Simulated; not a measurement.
# AlH₄ (doublet): wave-function methods side by side at distance Al1–H4 along a hydrogen transfer = 1.586 Å, cc-pVDZ

Aim: climb from Hartree-Fock through coupled cluster and multireference methods for AlH₄ (doublet) at one geometry and basis, and see what each rung misses.

The runs use an electronic-structure code, Gaussian basis; cc-pVDZ, core rule «outside noble gas», up to 5 orbitals frozen.

The runs, in order: UHF; CCSD(T) on ROHF; CCSD(T) on UHF; BCCD(T) on ROHF; CISD; CCSDT(Q) on ROHF; CCSDT(Q) on UHF; CCSDTQ on ROHF; CCSDTQ on UHF; CASSCF and MRCISD+Q, 3 electrons in 3 orbitals; CASSCF and NEVPT2, 3 electrons in 3 orbitals; Full CI.

23 further runs of the same task are left out: 2 for a known fault of the program, 21 set aside as unsound or not needed.

## (1) The system

The geometry derives from fragments relaxed apart (PBE0/def2-TZVP) and kept rigid, so it is no stationary point. A hydrogen atom is moved between rigid fragments.

5 atoms, charge 0, spin multiplicity 2.

Atoms are counted from 1 here; the program's logs count them from 0.

Bond lengths: Al1–H2 1.586 Å, Al1–H3 1.586 Å, Al1–H4 1.586 Å. Angles: H2–Al1–H3 120.0°, H2–Al1–H4 120.0°, H3–Al1–H4 120.0°.

Coordinates:

```xyz
5
charge 0, multiplicity 2
Al   -0.08574    0.00000    0.00000
H    -0.87866    1.37338    0.00000
H    -0.87866   -1.37338    0.00000
H     1.50011    0.00000    0.00000
H     2.55226    0.00000    0.00000
```

In the tables R marks a restricted open-shell determinant and U an unrestricted one; 'pair' is the active space of 3 electrons in 3 orbitals; energies count from the table's Hartree-Fock row.

## (2) UHF

Input file in.yaml:

```yaml
crystal:
  periodic: [false, false, false]
  atoms:
    - {symbol: Al, position_ang: [-0.085736, 0.000000, 0.000000]}
    - {symbol: H, position_ang: [-0.878659, 1.373384, 0.000000]}
    - {symbol: H, position_ang: [-0.878659, -1.373384, 0.000000]}
    - {symbol: H, position_ang: [1.500112, 0.000000, 0.000000]}
    - {symbol: H, position_ang: [2.552264, 0.000000, 0.000000]}
basis:
  gaussian: {orbitals: cc-pVDZ}
magnetization: {spin_polarized: true, initial_magnetization: 1}
hamiltonian: {xc: hf}
output: {orbitals: {seedname: orbitals}}
```

Run with:

```
$ dft run in.yaml --threads 1 --pin off --events-out ev --progress --plain --max-ram 5120MiB --backend cpu
```

Standard output:

```text
Functional definition: HF
  name "HF"
  cite "Fock, Z. Phys. 61, 126 (1930) doi:10.1007/BF01340294"
  parent pbe
  exchange = exact_x
  correlation = 0
352 factors; integrals over basis functions are off by at most 1.0e-3 eV
mean field evaluation 1: about -6641.5658 eV, gradient 7.2e0 eV
mean field evaluation 2: about -6641.5840 eV, gradient 7.2e0 eV
mean field evaluation 4: about -6642.4233 eV, gradient 1.2e0 eV
mean field evaluation 8: about -6642.4630 eV, gradient 7.6e-4 eV
mean field -6642.46302843 eV, -244.1060138718 hartree, gradient 1.7e-5 eV, S^2 0.767990; 0 other end points of the search recorded, 0 dependent functions left out
reference -6642.46302843 eV, -244.1060138718 hartree; 9, 8 occupied and 29, 30 virtual orbitals, 352 factors
Total energy: -6642.46302843 eV, -244.1060138718 hartree
```

Run time: 0.23 s. Hardware: 1 thread of AMD EPYC 7R13, shared host.

From the report: ⟨S²⟩ of the determinant 0.768 (pure doublet: 0.75).

## (3) CCSD(T) on ROHF

in.yaml, as its differences from that of step 2:

```diff
@@ -10,4 +10,3 @@
   gaussian: {orbitals: cc-pVDZ}
-magnetization: {spin_polarized: true, initial_magnetization: 1}
-hamiltonian: {xc: hf}
-output: {orbitals: {seedname: orbitals}}
+magnetization: {spin_polarized: false, initial_magnetization: 1}
+correlation: {method: ccsd_t, electrons: outside_noble_gas}
```

The command is unchanged.

Standard output:

```text
Functional definition: HF
  name "HF"
  cite "Fock, Z. Phys. 61, 126 (1930) doi:10.1007/BF01340294"
  parent pbe
  exchange = exact_x
  correlation = 0
352 factors; integrals over basis functions are off by at most 1.0e-3 eV
mean field evaluation 1: about -6641.5456 eV, gradient 8.2e0 eV
mean field evaluation 2: about -6641.5638 eV, gradient 8.3e0 eV
mean field evaluation 4: about -6642.2935 eV, gradient 9.6e-1 eV
mean field evaluation 8: about -6642.3236 eV, gradient 1.5e-1 eV
mean field evaluation 16: about -6642.2674 eV, gradient 9.6e-1 eV
mean field evaluation 32: about -6639.4897 eV, gradient 1.1e1 eV
mean field -6642.32439385 eV, -244.1009191447 hartree, gradient 3.9e-6 eV, S^2 0.750000; 1 other end points of the search recorded, 0 dependent functions left out
determinant -6642.32439385 eV, -244.1009191447 hartree, with singles and doubles -6645.55281862 eV, -244.2195615667 hartree
determinant -6640.29599045 eV, -244.0263766948 hartree, with singles and doubles -6643.93470732 eV, -244.1600970732 hartree
5 core orbitals not correlated: weight in the atoms' cores, before any rotation towards them, 1.000 or more for the frozen orbitals, at most 0.000 for the correlated occupied ones
reference -6642.32439385 eV, -244.1009191447 hartree; 4, 3 occupied and 29, 30 virtual orbitals, 352 factors
second order -2.39530203 eV of doubles, -0.07504472 eV of singles
cycle   1  -3.22850173 eV  change   -7.7e-5 eV  update   3.8e-4
cycle   2  -3.22859874 eV  change   -9.7e-5 eV  update   2.3e-4
cycle   3  -3.22860026 eV  change   -1.5e-6 eV  update   7.0e-5
cycle   4  -3.22858804 eV  change    1.2e-5 eV  update   3.5e-5
cycle   5  -3.22861512 eV  change   -2.7e-5 eV  update   1.1e-5
cycle   6  -3.22862894 eV  change   -1.4e-5 eV  update   3.2e-6
cycle   7  -3.22863188 eV  change   -2.9e-6 eV  update   1.2e-6
perturbative correction -0.04509756 eV, -0.0016573049 hartree
Total energy: -6645.59812329 eV, -244.2212264826 hartree
```

Run time: 0.97 s. Hardware: 1 thread of AMD EPYC 7R13, shared host.

From the report: correlation -3.2737 eV; T1 0.026; largest double amplitude 0.03.

## (4) CCSD(T) on UHF

in.yaml, as its differences from that of step 3:

```diff
@@ -10,3 +10,3 @@
   gaussian: {orbitals: cc-pVDZ}
-magnetization: {spin_polarized: false, initial_magnetization: 1}
+magnetization: {spin_polarized: true, initial_magnetization: 1}
 correlation: {method: ccsd_t, electrons: outside_noble_gas}
```

The command is unchanged.

Standard output:

```text
Functional definition: HF
  name "HF"
  cite "Fock, Z. Phys. 61, 126 (1930) doi:10.1007/BF01340294"
  parent pbe
  exchange = exact_x
  correlation = 0
352 factors; integrals over basis functions are off by at most 1.0e-3 eV
mean field evaluation 1: about -6641.5658 eV, gradient 7.2e0 eV
mean field evaluation 2: about -6641.5840 eV, gradient 7.2e0 eV
mean field evaluation 4: about -6642.4233 eV, gradient 1.2e0 eV
mean field evaluation 8: about -6642.4630 eV, gradient 7.6e-4 eV
mean field evaluation 16: about -6642.4566 eV, gradient 4.5e-1 eV
mean field evaluation 32: about -6640.3938 eV, gradient 6.7e-3 eV
mean field -6642.46302843 eV, -244.1060138718 hartree, gradient 8.5e-6 eV, S^2 0.767990; 1 other end points of the search recorded, 0 dependent functions left out
determinant -6642.46302843 eV, -244.1060138718 hartree, with singles and doubles -6645.55498566 eV, -244.2196412041 hartree
determinant -6640.39384647 eV, -244.0299728373 hartree, with singles and doubles -6643.93669668 eV, -244.1601701808 hartree
5 core orbitals not correlated: weight in the atoms' cores, before any rotation towards them, 1.000 or more for the frozen orbitals, at most 0.000 for the correlated occupied ones
reference -6642.46302843 eV, -244.1060138718 hartree; 4, 3 occupied and 29, 30 virtual orbitals, 352 factors
second order -2.33395451 eV of doubles, -0.00000000 eV of singles
cycle   1  -3.09203780 eV  change   -8.1e-5 eV  update   4.5e-4
cycle   2  -3.09215570 eV  change   -1.2e-4 eV  update   2.7e-4
cycle   3  -3.09216013 eV  change   -4.4e-6 eV  update   8.7e-5
cycle   4  -3.09214432 eV  change    1.6e-5 eV  update   4.0e-5
cycle   5  -3.09217750 eV  change   -3.3e-5 eV  update   1.2e-5
cycle   6  -3.09219349 eV  change   -1.6e-5 eV  update   2.8e-6
cycle   7  -3.09219637 eV  change   -2.9e-6 eV  update   9.3e-7
perturbative correction -0.04295838 eV, -0.0015786914 hartree
Total energy: -6645.59818318 eV, -244.2212286838 hartree
```

Wall time 0.85 s (1 thread of AMD EPYC 7R13, shared host).

From the report: ⟨S²⟩ of the determinant 0.768 (pure doublet: 0.75); correlation -3.1352 eV; T1 0.016; largest double amplitude 0.03.

## (5) BCCD(T) on ROHF

in.yaml, as its differences from that of step 4:

```diff
@@ -10,3 +10,3 @@
   gaussian: {orbitals: cc-pVDZ}
-magnetization: {spin_polarized: true, initial_magnetization: 1}
-correlation: {method: ccsd_t, electrons: outside_noble_gas}
+magnetization: {spin_polarized: false, initial_magnetization: 1}
+correlation: {method: bccd_t, electrons: outside_noble_gas}
```

Launched as before.

Standard output:

```text
Functional definition: HF
  name "HF"
  cite "Fock, Z. Phys. 61, 126 (1930) doi:10.1007/BF01340294"
  parent pbe
  exchange = exact_x
  correlation = 0
352 factors; integrals over basis functions are off by at most 1.0e-3 eV
mean field evaluation 1: about -6641.5456 eV, gradient 8.2e0 eV
mean field evaluation 2: about -6641.5638 eV, gradient 8.3e0 eV
mean field evaluation 4: about -6642.2935 eV, gradient 9.6e-1 eV
mean field evaluation 8: about -6642.3236 eV, gradient 1.5e-1 eV
mean field evaluation 16: about -6642.2674 eV, gradient 9.6e-1 eV
mean field evaluation 32: about -6639.4897 eV, gradient 1.1e1 eV
mean field -6642.32439385 eV, -244.1009191447 hartree, gradient 3.9e-6 eV, S^2 0.750000; 1 other end points of the search recorded, 0 dependent functions left out
determinant -6642.32439385 eV, -244.1009191447 hartree, with singles and doubles -6645.55281862 eV, -244.2195615667 hartree
determinant -6640.29599045 eV, -244.0263766948 hartree, with singles and doubles -6643.93470732 eV, -244.1600970732 hartree
5 core orbitals not correlated: weight in the atoms' cores, before any rotation towards them, 1.000 or more for the frozen orbitals, at most 0.000 for the correlated occupied ones
reference -6642.32439385 eV, -244.1009191447 hartree; 4, 3 occupied and 29, 30 virtual orbitals, 352 factors
second order -2.39530203 eV of doubles, -0.07504472 eV of singles
cycle   1  -3.23180079 eV  change   -3.4e-3 eV  update   3.7e-3
cycle   2  -3.22930416 eV  change    2.5e-3 eV  update   1.8e-3
cycle   3  -3.22908503 eV  change    2.2e-4 eV  update   7.1e-4
cycle   4  -3.22936190 eV  change   -2.8e-4 eV  update   2.5e-4
cycle   5  -3.22942521 eV  change   -6.3e-5 eV  update   8.6e-5
cycle   6  -3.22945569 eV  change   -3.0e-5 eV  update   3.3e-5
cycle   7  -3.22946917 eV  change   -1.3e-5 eV  update   1.0e-5
cycle   8  -3.22947120 eV  change   -2.0e-6 eV  update   3.3e-6
perturbative correction -0.04481627 eV, -0.0016469677 hartree
Total energy: -6645.59868132 eV, -244.2212469900 hartree
```

Run time: 1.1 s. Hardware: 1 thread of AMD EPYC 7R13, shared host.

From the report: correlation -3.2743 eV; largest double amplitude 0.03.

## (6) CISD

in.yaml, as its differences from that of step 5:

```diff
@@ -11,2 +11,2 @@
 magnetization: {spin_polarized: false, initial_magnetization: 1}
-correlation: {method: bccd_t, electrons: outside_noble_gas}
+correlation: {active_space: {ras: {orbitals: [3, 1, 29], electrons: 7, max_holes: 2, max_particles: 2}, fixed_orbitals: true}}
```

The command is unchanged.

Standard output:

```text
Functional definition: HF
  name "HF"
  cite "Fock, Z. Phys. 61, 126 (1930) doi:10.1007/BF01340294"
  parent pbe
  exchange = exact_x
  correlation = 0
352 factors; integrals over basis functions are off by at most 1.0e-3 eV
mean field evaluation 1: about -6641.5456 eV, gradient 8.2e0 eV
mean field evaluation 2: about -6641.5638 eV, gradient 8.3e0 eV
mean field evaluation 4: about -6642.2935 eV, gradient 9.6e-1 eV
mean field evaluation 8: about -6642.3236 eV, gradient 1.5e-1 eV
mean field -6642.32439385 eV, -244.1009191447 hartree, gradient 3.9e-6 eV, S^2 0.750000; 0 other end points of the search recorded, 0 dependent functions left out
reference -6642.32439385 eV, -244.1009191447 hartree; 9, 8 occupied and 29, 30 virtual orbitals, 352 factors
state -6645.42171064 eV, -244.2147434376 hartree
Total energy: -6645.42171064 eV, -244.2147434376 hartree
```

It took 0.91 s on 1 thread of AMD EPYC 7R13, shared host.

From the report: 6,194 determinants.

## (7) CCSDT(Q) on ROHF

in.yaml, as its differences from that of step 6:

```diff
@@ -11,2 +11,2 @@
 magnetization: {spin_polarized: false, initial_magnetization: 1}
-correlation: {active_space: {ras: {orbitals: [3, 1, 29], electrons: 7, max_holes: 2, max_particles: 2}, fixed_orbitals: true}}
+correlation: {method: ccsdt_q, electrons: outside_noble_gas}
```

Same command.

Standard output:

```text
Functional definition: HF
  name "HF"
  cite "Fock, Z. Phys. 61, 126 (1930) doi:10.1007/BF01340294"
  parent pbe
  exchange = exact_x
  correlation = 0
676 factors; integrals over basis functions are off by at most 2.3e-7 eV
mean field evaluation 1: about -6641.5456 eV, gradient 8.2e0 eV
mean field evaluation 2: about -6641.5638 eV, gradient 8.3e0 eV
mean field evaluation 4: about -6642.2935 eV, gradient 9.6e-1 eV
mean field evaluation 8: about -6642.3237 eV, gradient 1.5e-1 eV
mean field evaluation 16: about -6642.2673 eV, gradient 9.6e-1 eV
mean field evaluation 32: about -6639.4898 eV, gradient 1.1e1 eV
mean field -6642.32444452 eV, -244.1009210069 hartree, gradient 4.0e-6 eV, S^2 0.750000; 1 other end points of the search recorded, 0 dependent functions left out
determinant -6642.32444452 eV, -244.1009210069 hartree, with singles and doubles -6645.55286859 eV, -244.2195634032 hartree
determinant -6640.29604013 eV, -244.0263785203 hartree, with singles and doubles -6643.93475458 eV, -244.1600988100 hartree
5 core orbitals not correlated: weight in the atoms' cores, before any rotation towards them, 1.000 or more for the frozen orbitals, at most 0.000 for the correlated occupied ones
reference -6642.32444452 eV, -244.1009210069 hartree; 4, 3 occupied and 29, 30 virtual orbitals, 676 factors
second order -2.39534946 eV of doubles, -0.07504502 eV of singles
cycle   1  -3.00392686 eV  change   -5.3e-1 eV  update   5.9e-2
cycle   2  -3.26424032 eV  change   -2.6e-1 eV  update   2.7e-2
cycle   3  -3.28273213 eV  change   -1.8e-2 eV  update   1.1e-2
cycle   4  -3.29029926 eV  change   -7.6e-3 eV  update   5.2e-3
cycle   5  -3.28908360 eV  change    1.2e-3 eV  update   1.9e-3
cycle   6  -3.28868735 eV  change    4.0e-4 eV  update   8.0e-4
cycle   7  -3.28920647 eV  change   -5.2e-4 eV  update   2.9e-4
cycle   8  -3.28933062 eV  change   -1.2e-4 eV  update   1.2e-4
cycle   9  -3.28927169 eV  change    5.9e-5 eV  update   4.9e-5
cycle  10  -3.28927132 eV  change    3.7e-7 eV  update   2.1e-5
cycle  11  -3.28927579 eV  change   -4.5e-6 eV  update   9.7e-6
cycle  12  -3.28927689 eV  change   -1.1e-6 eV  update   3.6e-6
cycle  13  -3.28927715 eV  change   -2.6e-7 eV  update   1.7e-6
cycle  14  -3.28927512 eV  change    2.0e-6 eV  update   6.6e-7
cycle  15  -3.28927458 eV  change    5.4e-7 eV  update   2.6e-7
perturbative correction -0.00116364 eV, -0.0000427629 hartree
Total energy: -6645.61488274 eV, -244.2218423811 hartree
```

Run time: 5.5 s. Hardware: 1 thread of AMD EPYC 7R13, shared host.

From the report: correlation -3.2904 eV; T1 0.027; largest double amplitude 0.04.

## (8) CCSDT(Q) on UHF

in.yaml, as its differences from that of step 7:

```diff
@@ -10,3 +10,3 @@
   gaussian: {orbitals: cc-pVDZ}
-magnetization: {spin_polarized: false, initial_magnetization: 1}
+magnetization: {spin_polarized: true, initial_magnetization: 1}
 correlation: {method: ccsdt_q, electrons: outside_noble_gas}
```

Same command.

Standard output:

```text
Functional definition: HF
  name "HF"
  cite "Fock, Z. Phys. 61, 126 (1930) doi:10.1007/BF01340294"
  parent pbe
  exchange = exact_x
  correlation = 0
676 factors; integrals over basis functions are off by at most 2.3e-7 eV
mean field evaluation 1: about -6641.5657 eV, gradient 7.2e0 eV
mean field evaluation 2: about -6641.5840 eV, gradient 7.2e0 eV
mean field evaluation 4: about -6642.4234 eV, gradient 1.2e0 eV
mean field evaluation 8: about -6642.4631 eV, gradient 7.6e-4 eV
mean field evaluation 16: about -6642.4566 eV, gradient 4.5e-1 eV
mean field evaluation 32: about -6640.3939 eV, gradient 6.6e-3 eV
mean field -6642.46307979 eV, -244.1060157592 hartree, gradient 8.7e-6 eV, S^2 0.767990; 1 other end points of the search recorded, 0 dependent functions left out
determinant -6642.46307979 eV, -244.1060157592 hartree, with singles and doubles -6645.55503569 eV, -244.2196430428 hartree
determinant -6640.39389682 eV, -244.0299746874 hartree, with singles and doubles -6643.93674401 eV, -244.1601719205 hartree
5 core orbitals not correlated: weight in the atoms' cores, before any rotation towards them, 1.000 or more for the frozen orbitals, at most 0.000 for the correlated occupied ones
reference -6642.46307979 eV, -244.1060157592 hartree; 4, 3 occupied and 29, 30 virtual orbitals, 676 factors
second order -2.33400063 eV of doubles, -0.00000000 eV of singles
cycle   1  -2.85963323 eV  change   -5.3e-1 eV  update   5.8e-2
cycle   2  -3.12317563 eV  change   -2.6e-1 eV  update   2.6e-2
cycle   3  -3.14345930 eV  change   -2.0e-2 eV  update   9.7e-3
cycle   4  -3.15041027 eV  change   -7.0e-3 eV  update   4.7e-3
cycle   5  -3.15019032 eV  change    2.2e-4 eV  update   2.1e-3
cycle   6  -3.15033167 eV  change   -1.4e-4 eV  update   8.5e-4
cycle   7  -3.15084226 eV  change   -5.1e-4 eV  update   3.0e-4
cycle   8  -3.15091254 eV  change   -7.0e-5 eV  update   1.2e-4
cycle   9  -3.15083565 eV  change    7.7e-5 eV  update   4.8e-5
cycle  10  -3.15082926 eV  change    6.4e-6 eV  update   2.2e-5
cycle  11  -3.15083406 eV  change   -4.8e-6 eV  update   1.1e-5
cycle  12  -3.15083654 eV  change   -2.5e-6 eV  update   4.0e-6
cycle  13  -3.15083675 eV  change   -2.1e-7 eV  update   1.8e-6
cycle  14  -3.15083471 eV  change    2.0e-6 eV  update   6.9e-7
cycle  15  -3.15083414 eV  change    5.7e-7 eV  update   2.8e-7
perturbative correction -0.00112399 eV, -0.0000413059 hartree
Total energy: -6645.61503792 eV, -244.2218480840 hartree
```

Run time: 5.5 s. Hardware: 1 thread of AMD EPYC 7R13, shared host.

From the report: ⟨S²⟩ of the determinant 0.768 (pure doublet: 0.75); correlation -3.1520 eV; T1 0.017; largest double amplitude 0.03.

## (9) CCSDTQ on ROHF

in.yaml, as its differences from that of step 8:

```diff
@@ -10,3 +10,3 @@
   gaussian: {orbitals: cc-pVDZ}
-magnetization: {spin_polarized: true, initial_magnetization: 1}
-correlation: {method: ccsdt_q, electrons: outside_noble_gas}
+magnetization: {spin_polarized: false, initial_magnetization: 1}
+correlation: {method: ccsdtq, electrons: outside_noble_gas}
```

Run with:

```
$ dft run in.yaml --threads 2 --pin off --events-out ev --progress --plain --max-ram 15360MiB --backend cuda --devices 0, --max-vram 18GiB
```

Standard output:

```text
Functional definition: HF
  name "HF"
  cite "Fock, Z. Phys. 61, 126 (1930) doi:10.1007/BF01340294"
  parent pbe
  exchange = exact_x
  correlation = 0
676 factors; integrals over basis functions are off by at most 2.3e-7 eV
mean field evaluation 1: about -6641.5456 eV, gradient 8.2e0 eV
mean field evaluation 2: about -6641.5638 eV, gradient 8.3e0 eV
mean field evaluation 4: about -6642.2936 eV, gradient 9.6e-1 eV
mean field evaluation 8: about -6642.3237 eV, gradient 1.5e-1 eV
mean field evaluation 16: about -6642.2673 eV, gradient 9.6e-1 eV
mean field evaluation 32: about -6639.4898 eV, gradient 1.1e1 eV
mean field -6642.32444452 eV, -244.1009210069 hartree, gradient 4.0e-6 eV, S^2 0.750000; 1 other end points of the search recorded, 0 dependent functions left out
determinant -6642.32444452 eV, -244.1009210069 hartree, with singles and doubles -6645.55286749 eV, -244.2195633629 hartree
determinant -6640.29604013 eV, -244.0263785203 hartree, with singles and doubles -6643.93475293 eV, -244.1600987493 hartree
5 core orbitals not correlated: weight in the atoms' cores, before any rotation towards them, 1.000 or more for the frozen orbitals, at most 0.000 for the correlated occupied ones
reference -6642.32444452 eV, -244.1009210069 hartree; 4, 3 occupied and 29, 30 virtual orbitals, 676 factors
second order -2.39534946 eV of doubles, -0.07504502 eV of singles
cycle   1  -3.00392789 eV  change   -5.3e-1 eV  update   5.9e-2
cycle   2  -3.26527002 eV  change   -2.6e-1 eV  update   2.7e-2
cycle   3  -3.28198180 eV  change   -1.7e-2 eV  update   1.1e-2
cycle   4  -3.29165799 eV  change   -9.7e-3 eV  update   5.4e-3
cycle   5  -3.29096253 eV  change    7.0e-4 eV  update   2.0e-3
cycle   6  -3.29031018 eV  change    6.5e-4 eV  update   8.4e-4
cycle   7  -3.29076059 eV  change   -4.5e-4 eV  update   3.4e-4
cycle   8  -3.29094327 eV  change   -1.8e-4 eV  update   1.4e-4
cycle   9  -3.29089657 eV  change    4.7e-5 eV  update   5.9e-5
cycle  10  -3.29089317 eV  change    3.4e-6 eV  update   2.6e-5
cycle  11  -3.29089450 eV  change   -1.3e-6 eV  update   1.2e-5
cycle  12  -3.29089759 eV  change   -3.1e-6 eV  update   4.8e-6
cycle  13  -3.29089857 eV  change   -9.8e-7 eV  update   2.2e-6
cycle  14  -3.29089644 eV  change    2.1e-6 eV  update   1.0e-6
cycle  15  -3.29089571 eV  change    7.3e-7 eV  update   4.9e-7
cycle  16  -3.29089550 eV  change    2.1e-7 eV  update   2.9e-7
Total energy: -6645.61534002 eV, -244.2218591859 hartree
```

Wall time 8.5 s (1 × H100 (card shared with other runs) with 2 threads of AMD EPYC 7R13, shared host); peak host memory 0.83 GiB.

From the report: correlation -3.2909 eV; T1 0.027; largest double amplitude 0.04.

(Continued in part 2 of 2.)
